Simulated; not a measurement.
## Data sheet: Tc (DFT)

Tc:
```yaml
crystal:
  lattice:
    - [2.75225, 0.00000, 0.00000]
    - [-1.37612, 2.38352, 0.00000]
    - [0.00000, 0.00000, 4.40266]
  atoms:
    - { symbol: Tc, position: [0.33333, 0.66667, 0.75000] }
    - { symbol: Tc, position: [0.66667, 0.33333, 0.25000] }
```

Space group P6_3/mmc (No. 194), hcp (Mg type); conventional cell a = b = 2.752 Å, c = 4.403 Å, α = β = 90.00°, γ = 120.00°.

Method: PBE (plane waves, PAW). The cell and atoms are relaxed at this level. Other levels are named where they apply.

### Cell and energy

| Quantity | Value |
|---|---|
| Volume per atom | 14.44 Å³ |
| Density | 11.26 g/cm³ |

### Electronic structure

| Item | Result |
|---|---|
| Electronic character | metallic (no gap) |
| Density of states at the Fermi level | 0.94 states/eV per atom (mean over ±0.08 eV) |

### Mechanics

| Item | Result |
|---|---|
| Bulk modulus (Birch–Murnaghan fit) | 299 GPa |
| Pressure derivative B′ | 4.5 |
| Elastic constants (relaxed ions, GPa) | C11 = 479, C12 = 223, C13 = 189, C33 = 531, C44 = 133 |
| Mechanical stability | stable (all eigenvalues of C positive) |
| Hill bulk and shear moduli | 299 and 137 GPa |
| Young's modulus | 357 GPa |
| Poisson's ratio | 0.30 |
| Debye temperature from the elastic constants | 477 K |

Measured values beside these (the calculation is for a static lattice, so differences also hold thermal and zero-point effects unless the basis says static lattice):

```tsv
quantity	measured	PBE	basis and source
B₀ (GPa)	303	299	static lattice; 0 K; zero-point energy and finite temperature contributions removed; as given in Vázquez-Parga, Fernández-Martínez, Viñes, J. Chem. Theory Comput. (2023), doi:10.1021/acs.jctc.3c00612
```

The PBE relaxation kept the symmetry of its start. No spin polarisation was allowed. As this level gives no gap, shear constants depend on the k-mesh and smearing (Fermi–Dirac, 0.1 eV here). Axis ratios of metals converge slowly with the k-mesh, so a and c are less sure than the volume. Spin–orbit coupling is left out wherever it is not named.

Potentials: the later of the program's two PAW sets.
